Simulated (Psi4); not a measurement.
**Cl2 (chlorine), step by step**

We compute a structure relaxation (MP2/STO-3G), then the harmonic vibrations of Cl2 (chlorine). The job is set up through an ASE script.

The results are computed with Psi4 1.11.

**Experimental background.**

From Huber and Herzberg, Constants of Diatomic Molecules, for the gas: bond length 1.9879 Å.

The results are compared with them further down.

**1. The molecule**

The species is Cl2 (2 atoms), meant as a singlet with charge 0. As SMILES, `ClCl`. Geometry: relaxed at PBE0-D4/def2-TZVP. The run starts from this shape.

Bond lengths: Cl1–Cl2 1.982 Å.

**2. A structure relaxation at MP2/STO-3G (density fitting, density fitting for correlation) (run 1)**

Input file run_ase.py:

```python
import numpy as np
from ase.calculators.psi4 import Psi4
from ase import Atoms
from ase.optimize import FIRE

mol = Atoms(['Cl', 'Cl'], positions=[
    [0.845690, -0.281600, 0.433600],
    [-0.845690, 0.281600, -0.433600],
])
calc = Psi4(atoms=mol, method='mp2', basis='STO-3G', memory='1600MB', num_threads=1, charge=0, multiplicity=1, label='cl2', reference='rhf')
calc.psi4.set_options({'freeze_core': 'true'})
mol.calc = calc

opt = FIRE(mol)
done = opt.run(fmax=0.02, steps=40)
print('converged:', done)
for s, p in zip(mol.symbols, mol.positions):
    print(f'{s:2s} {p[0]:12.6f} {p[1]:12.6f} {p[2]:12.6f}')
```

Run with:

```bash
python run_ase.py
```

cl2.dat:

```text
[...]
  Running in c1 symmetry.
[...]
  Nuclear repulsion =   73.044558577313126
[...]
  Multiplicity = 1
[...]
  Nalpha       = 17
  Nbeta        = 17
[...]
    Number of basis functions: 18
[...]
   @DF-RHF iter   1:  -909.10685647596756   -4.48599e-01   4.80237e-03 ADIIS/DIIS
[...]
   @DF-RHF iter   6:  -909.11507483491221    5.68434e-13   6.07536e-11 DIIS
[...]
    Orbital Energies [Eh]
    ---------------------
    Doubly Occupied:
       1A   -103.792537     2A   -103.792489     3A    -10.469735
       4A    -10.467690     5A     -7.914846     6A     -7.912470
       7A     -7.906833     8A     -7.906833     9A     -7.906063
      10A     -7.906063    11A     -1.125035    12A     -0.946247
      13A     -0.513973    14A     -0.510869    15A     -0.510869
      16A     -0.413310    17A     -0.413310
[...]
  @DF-RHF Final Energy:  -909.11507483491221
   => Energetics <=
    Nuclear Repulsion Energy =             73.0445585773131256
    One-Electron Energy =               -1403.5009241621951332
    Two-Electron Energy =                 421.3412907499698008
    Total Energy =                       -909.1150748349120931
[...]
 Multipole Moments:
 ------------------------------------------------------------------------------------
     Multipole            Electronic (a.u.)      Nuclear  (a.u.)        Total (a.u.)
 ------------------------------------------------------------------------------------
 L = 1.  Multiply by 2.5417464519 to convert [e a0] to [Debye]
 Dipole X            :         -0.0000000            0.0000000           -0.0000000
 Dipole Y            :          0.0000000            0.0000000            0.0000000
 Dipole Z            :         -0.0000000            0.0000000           -0.0000000
 Magnitude           :                                                    0.0000000
[...]
  -Total Gradient:
     Atom            X                  Y                   Z
    ------   -----------------  -----------------  -----------------
       1        0.000063479956    -0.000021137716     0.000032547282
       2       -0.000063479944     0.000021137710    -0.000032547282
[...]
```

Standard output:

```text
Step     Time          Energy          fmax
FIRE:    0 hh:mm:ss   -24738.682570        3.734094
FIRE:    1 hh:mm:ss   -24738.854963        1.028263
FIRE:    2 hh:mm:ss   -24738.832258        1.328069
FIRE:    3 hh:mm:ss   -24738.840643        1.196650
FIRE:    4 hh:mm:ss   -24738.854111        0.934402
FIRE:    5 hh:mm:ss   -24738.866974        0.547544
FIRE:    6 hh:mm:ss   -24738.873110        0.057289
FIRE:    7 hh:mm:ss   -24738.868808        0.489365
FIRE:    8 hh:mm:ss   -24738.869102        0.472148
FIRE:    9 hh:mm:ss   -24738.869649        0.438462
FIRE:   10 hh:mm:ss   -24738.870373        0.389745
FIRE:   11 hh:mm:ss   -24738.871176        0.328035
FIRE:   12 hh:mm:ss   -24738.871949        0.255831
FIRE:   13 hh:mm:ss   -24738.872589        0.175948
FIRE:   14 hh:mm:ss   -24738.873015        0.091361
FIRE:   15 hh:mm:ss   -24738.873174        0.003826
converged: True
Cl     0.893154    -0.297405     0.457935
Cl    -0.893154     0.297405    -0.457935
```

Wall time 9 s (1 thread of Intel Xeon Platinum 8259CL at 2.50GHz (Skylake/Cascade Lake), shared host); peak memory 0.21 GiB.

Step by step:

| step | energy from the first frame kept (eV) | largest force (eV/Å) |
| --- | --- | --- |
| 0 | 0.0000 | 3.7341 |
| 1 | -0.1724 | 1.0283 |
| 2 | -0.1497 | 1.3281 |
| 3 | -0.1581 | 1.1967 |
| 4 | -0.1715 | 0.9344 |
| 5 | -0.1844 | 0.5475 |
| 6 | -0.1905 | 0.0573 |
| 7 | -0.1862 | 0.4894 |
| 8 | -0.1865 | 0.4721 |
| 9 | -0.1871 | 0.4385 |
| 10 | -0.1878 | 0.3897 |
| 11 | -0.1886 | 0.3280 |
| 12 | -0.1894 | 0.2558 |
| 13 | -0.1900 | 0.1760 |
| 14 | -0.1904 | 0.0914 |
| 15 | -0.1906 | 0.0038 |

After the run. Bond lengths: Cl1–Cl2 2.094 Å.

**3. The harmonic vibrations at MP2/STO-3G (density fitting, density fitting for correlation) (run 2)**

Input file cl2.xyz:

```xyz
2
Cl2
Cl     0.893154    -0.297405     0.457935
Cl    -0.893154     0.297405    -0.457935
```

Input file run.py:

```python
import numpy as np
from ase.calculators.psi4 import Psi4
from ase.io import read
from ase.vibrations import Vibrations

atoms = read('cl2.xyz')
calc = Psi4(atoms=atoms, method='mp2', basis='STO-3G', memory='1600MB', num_threads=1, charge=0, multiplicity=1, label='psi4-calc')
calc.psi4.set_options({'freeze_core': 'true'})
atoms.calc = calc

vib = Vibrations(atoms, delta=0.02)
vib.run()
vib.summary()
```

Run with:

```bash
python run.py
```

psi4-calc.dat:

```text
[...]
  Running in c1 symmetry.
[...]
  Nuclear repulsion =   73.348334292681145
[...]
  Multiplicity = 1
[...]
  Nalpha       = 17
  Nbeta        = 17
[...]
    Number of basis functions: 18
[...]
   @DF-RHF iter   1:  -909.10685360308514   -4.39544e-01   4.87859e-03 DIIS/ADIIS
[...]
   @DF-RHF iter   6:  -909.11532324654195   -9.09495e-13   6.33043e-11 DIIS
[...]
    Orbital Energies [Eh]
    ---------------------
    Doubly Occupied:
       1A   -103.792971     2A   -103.792923     3A    -10.470187
       4A    -10.468129     5A     -7.915311     6A     -7.912936
       7A     -7.907259     8A     -7.907259     9A     -7.906479
      10A     -7.906479    11A     -1.127586    12A     -0.945708
      13A     -0.515591    14A     -0.512174    15A     -0.512174
      16A     -0.412819    17A     -0.412819
[...]
  @DF-RHF Final Energy:  -909.11532324654195
   => Energetics <=
    Nuclear Repulsion Energy =             73.3483342926811446
    One-Electron Energy =               -1404.0897059459666707
    Two-Electron Energy =                 421.6260484067436778
    Total Energy =                       -909.1153232465419478
[...]
 Multipole Moments:
 ------------------------------------------------------------------------------------
     Multipole            Electronic (a.u.)      Nuclear  (a.u.)        Total (a.u.)
 ------------------------------------------------------------------------------------
 L = 1.  Multiply by 2.5417464519 to convert [e a0] to [Debye]
 Dipole X            :         -0.0000000            0.0000000           -0.0000000
 Dipole Y            :         -0.0000000            0.0000000           -0.0000000
 Dipole Z            :         -0.0000000            0.0000000           -0.0000000
 Magnitude           :                                                    0.0000000
[...]
  -Total Gradient:
     Atom            X                  Y                   Z
    ------   -----------------  -----------------  -----------------
       1       -0.003754844527     0.001250298987    -0.001883131334
       2        0.003754844527    -0.001250298987     0.001883131334
[...]
```

The script printed:

```text
---------------------
  #    meV     cm^-1
---------------------
  0    0.7i      5.3i
  1    0.0i      0.0i
  2    0.0       0.0
  3    0.0       0.0
  4    0.6       4.7
  5   78.2     630.5
---------------------
Zero-point energy: 0.039 eV
```

It took 8.7 s on 1 thread of Intel Xeon Platinum 8259CL at 2.50GHz (Skylake/Cascade Lake), shared host; peak memory 0.23 GiB.

**4. What came out**

| quantity | value |
| --- | --- |
| run 1, MP2/STO-3G: total energy at the end | -909.13683 Eh |
| run 1, MP2/STO-3G: correlation energy (10 core orbitals frozen) | -21.8 mEh |
| run 1, MP2/STO-3G: bond length | 2.094 Å |

The optimisation (run 1, MP2/STO-3G) took 15 steps and changed the energy by -0.191 eV. Experiment gives 1.988 Å for the bond length (Huber and Herzberg, Constants of Diatomic Molecules), so the computed value is 0.106 Å (5 %) too high.
